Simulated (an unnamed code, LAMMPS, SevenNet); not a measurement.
**Ladder of methods for the surface energy (computed: mean of the (100), (110) and (111) faces) of bcc V**

Reference value: 2.6 J/m² (measured, 0 K, average face, approximate extrapolation to 0 K; as tabulated in Mehl and Papaconstantopoulos (1996), arXiv:mtrl-th/9602003).

| level (code) | value (J/m²) | difference (%) |
|---|---|---|
| Morse jacobson2022 (LAMMPS) | 5.82 | +124 |
| SevenNet-0 | 2.88 | +10.8 |
| LDA (unnamed code) | 2.92 | +12.3 |
| PBE (unnamed code) | 2.52 | -3.1 |
| PBEsol (unnamed code) | 2.81 | +8.1 |
| r²SCAN (unnamed code) | 2.74 | +5.4 |
| HSE06 (unnamed code) | 2.67 | +2.7 |

Leaving aside Morse jacobson2022 (doubt noted below): Once the reference is moved by up to 6.7 % (a margin picked here for doubts on the reference and the settings, and for temperature and zero-point motion) and values within 1.7 % count as equal, the nearest can be HSE06 (+2.7 %), PBE (-3.1 %), r²SCAN (+5.4 %) or PBEsol (+8.1 %). Within 30 %: SevenNet-0, LDA, PBE, PBEsol, r²SCAN, HSE06.

Computed faces are unreconstructed. Morse jacobson2022: pair potentials favour close packing, so symmetry can be all that holds this lattice. HSE06: exact exchange on metals is sensitive to the k mesh and can open a false gap. Values are at the level's own relaxed cell; HSE06 at the r²SCAN cell. The unnamed code's density-functional and Hartree–Fock values are scalar-relativistic unless marked +SOC, with PAW data made under PBE.

Empirical potentials (Morse jacobson2022) are fitted to chosen data: where that held the value shown, agreement is built in, and what lay outside the fit can be far off. Machine-learned potentials (SevenNet-0) are trained on DFT data: a solid inside that data is no test of them.

Differences are worked out from the printed values.

The unnamed code is a quantum-chemistry and plane-wave program.
